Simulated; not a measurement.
For 1T (CdI2-type) ZrS2, rVV10 (plane waves, PAW) gives:

```
Property              Result
-------------------  -------
lattice parameter a  3.702 Å
lattice parameter c  5.830 Å
```

Q: What does PBE0-D4 (plane waves, PAW) give for the same quantities?

A: 
- lattice constant a: 3.646 Å (drops by 1.5 %)
- lattice parameter c: 5.817 Å (shrinks by 0.2 %)

For comparison: lattice constant a 3.662 Å (measured, temperature not stated, no zero-point or thermal correction; as tabulated in Björkman (2014), arXiv:1406.2436); lattice parameter c 5.805 Å (measured, temperature not stated, zero-point anharmonic expansion removed (computed with revB86b-DF2); no thermal correction; as tabulated in Björkman (2014), arXiv:1406.2436).

Changes are worked out from the printed values.

Unless a cell is named, each level is at its own relaxed cell (rVV10 23.07, PBE0-D4 22.33 Å³/atom).

The program's density-functional and Hartree–Fock values are scalar-relativistic unless marked +SOC, with PAW data made under PBE.

The program is an electronic-structure code.
